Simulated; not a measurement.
hcp Re was calculated with PBEsol (PAW).

Run with plane-wave cutoff 520 eV, 30×30×14 k mesh (along the axes of the cell as run), Fermi–Dirac smearing 0.058 eV (set by the program), no spin polarisation, scalar-relativistic PAW data made under PBE.

Computed at the level's own relaxed cell.

Elastic tensor (GPa, Voigt notation, ions relaxed):

```
  653.6   285.2   233.4     0.0     0.0     0.0
  285.2   653.6   233.4     0.0     0.0     0.0
  233.4   233.4   709.4     0.0     0.0     0.0
    0.0     0.0     0.0   173.6     0.0     0.0
    0.0     0.0     0.0     0.0   173.6     0.0
    0.0     0.0     0.0     0.0     0.0   184.2
```

### Question
Work out the Voigt, Reuss and Hill averages of the bulk and shear moduli, Young's modulus and Poisson's ratio from the printed constants.

### Answer
K_V = [C11 + C22 + C33 + 2(C12 + C13 + C23)]/9 = [2016.6 + 2 × 752.0]/9 = 391.2 GPa. G_V = [2016.6 − 752.0 + 3 × 531.4]/15 = 190.6 GPa. From the compliances S = C⁻¹, K_R = 391.2 and G_R = 188.0 GPa. Hill means: K = 391.2, G = 189.3 GPa. E = 9KG/(3K + G) = 489 GPa, ν = (3K − 2G)/(6K + 2G) = 0.29, K/G = 2.07.

Measured, for comparison: elastic constant C11 616 GPa, elastic constant C12 273 GPa, elastic constant C44 161 GPa, elastic constant C33 683 GPa, elastic constant C13 206 GPa (temperature not stated, not corrected to a static lattice; as tabulated in Mehl and Papaconstantopoulos (1996), arXiv:mtrl-th/9602003). Computed (rounded) less measured: elastic constant C11 +6 %, elastic constant C12 +4 %, elastic constant C44 +8 %, elastic constant C33 +4 %, elastic constant C13 +13 %. A static lattice is as a rule a little smaller and stiffer than an uncorrected measurement, which can account for part of this.

Spin–orbit coupling is not included.

The computed numbers hold no vibrational or temperature effects.
